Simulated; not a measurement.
# CHSi2+ (triplet): trial inputs and their diagnosis

3 inputs are run for CHSi2+ (triplet) as typed; the log has to tell whether the result can be used and what must change.

Computed with an electronic-structure code, Gaussian basis. Level: the settings change from run to run.

16 further runs of the same task are left out: 8 that didn't finish, 8 set aside as unsound or not needed. Runs told in other sessions of the task aren't counted.

### 1 The geometry

The geometry is a PBE0/def2-TZVP stationary point (not a proven minimum) of the parent state, kept for this charge and spin.

4 atoms, charge 1, spin multiplicity 3.

Atoms are counted from 1 here; the program's logs count them from 0.

Bond lengths: C1–Si2 1.725 Å, C1–Si3 1.746 Å, Si2–Si3 2.432 Å, Si2–H4 1.504 Å. Angles: Si2–C1–Si3 89.0°, C1–Si2–Si3 45.9°, C1–Si2–H4 124.2°, Si3–Si2–H4 170.0°, C1–Si3–Si2 45.2°.

### 2 Input 1

File in.yaml:

```yaml
crystal:
  periodic: [false, false, false]
  atoms:
    - {symbol: C, position_ang: [0.000000, -1.019685, -0.022090]}
    - {symbol: Si, position_ang: [0.000000, 0.224506, 1.173019]}
    - {symbol: Si, position_ang: [0.000000, 0.212592, -1.258864]}
    - {symbol: H, position_ang: [0.000000, -0.028750, 2.655246]}
basis:
  gaussian: {orbitals: STO-3G}
total_charge: 1
magnetization: {spin_polarized: true, initial_magnetization: 3}
hamiltonian: {pseudopotentials: {relativity: scalar}}
correlation: {method: bccd_t, electrons: valence}
```

The run is started by

```console
$ dft run in.yaml --threads 1 --pin off --events-out ev --progress --plain --max-ram 2393MiB
```

The log of the run:

```text
Error: a molecule whose nuclei and cores have a total charge of 35 cannot have a net charge of 1 together with 3 unpaired electrons
```

It took 0.03 s on 1 thread of Arm Neoverse V2, shared host.

**Diagnosis.** The run was refused. The number of unpaired electrons doesn't fit the electron count. To mend it, make charge and initial_magnetization agree.

### 3 Input 2

File in.yaml:

```yaml
crystal:
  periodic: [false, false, false]
  atoms:
    - {symbol: C, position_ang: [0.300000, 0.524506, 1.173019]}
    - {symbol: Si, position_ang: [0.000000, 0.224506, 1.173019]}
    - {symbol: Si, position_ang: [0.000000, 0.212592, -1.258864]}
    - {symbol: H, position_ang: [0.000000, -0.028750, 2.655246]}
basis:
  gaussian: {orbitals: def2-SVP}
total_charge: 1
magnetization: {spin_polarized: true, initial_magnetization: 2}
correlation: {method: mp2, electrons: outside_noble_gas}
scf: {lower_state_search: off}
```

The command is unchanged.

The log of the run (excerpt; [...] marks lines left out):

```text
Functional definition: HF
  name "HF"
  cite "Fock, Z. Phys. 61, 126 (1930) doi:10.1007/BF01340294"
  parent pbe
[...]
533 factors; integrals over basis functions are off by at most 1.1e-3 eV
[...]
mean field -16320.01225236 eV, -599.7493881726 hartree, gradient 1.6e-6 eV, S^2 2.119480; 0 other end points of the search recorded, 0 dependent functions left out
11 core orbitals not correlated: weight in the atoms' cores, before any rotation towards them, 0.972 or more for the frozen orbitals, at most 0.021 for the correlated occupied ones
reference -16320.01225236 eV, -599.7493881726 hartree; 7, 5 occupied and 37, 39 virtual orbitals, 533 factors
second order -5.49936223 eV of doubles, -0.00000000 eV of singles
Total energy: -16325.51161459 eV, -599.9514860069 hartree
Checks for a lower state left out: stability, starts, cluster_reference, orbital_swaps, neighbouring_geometries, increment
```

Run time: 0.33 s. Hardware: 1 thread of Arm Neoverse V2, shared host.

What is wrong: The run converged, which proves nothing about the input. One atom lies on top of another. The shortest distance is 0.42 Å, against 1.50 Å in the geometry of step 1. Its energy belongs to another geometry. To mend it, restore its position.

### 4 Input 3

File in.yaml:

```yaml
crystal:
  periodic: [false, false, false]
  atoms:
    - {symbol: C, position_ang: [0.000000, -1.019685, -0.022090]}
    - {symbol: Si, position_ang: [0.000000, 0.224506, 1.173019]}
    - {symbol: Si, position_ang: [0.000000, 0.212592, -1.258864]}
    - {symbol: H, position_ang: [0.000000, -0.028750, 2.655246]}
basis:
  gaussian: {orbitals: STO-3G, fitting: {mean_field: def2-universal-jkfit}}
total_charge: 1
magnetization: {spin_polarized: false, initial_magnetization: 2}
correlation: {active_space: {window: {electrons: 4, orbitals: 4}, states: [{multiplicity: 3, weights: [1, 1]}], root: 5}}
```

The command is unchanged.

The log of the run:

```text
Error: the active space averages no state 5, counted from zero
```

Run time: 0.03 s. Hardware: 1 thread of Arm Neoverse V2, shared host.

Diagnosis: The run was refused. The root asked for lies beyond the states averaged. To mend it, average more states or name a lower root.

### 5 Summary

| input | level | ended | cause | time |
| --- | --- | --- | --- | --- |
| 1 | BCCD(T) on UHF/STO-3G | refused | the number of unpaired electrons doesn't fit the electron count | 0.03 s |
| 2 | MP2 on UHF/def2-SVP | converged | one atom lies on top of another | 0.33 s |
| 3 | CASSCF(4,4)/STO-3G | refused | the root asked for lies beyond the states averaged | 0.03 s |

2 refused, 1 converged. The input that converges on a wrong geometry or spin is the dangerous one: no error points at it, so geometry and ⟨S²⟩ have to be checked.
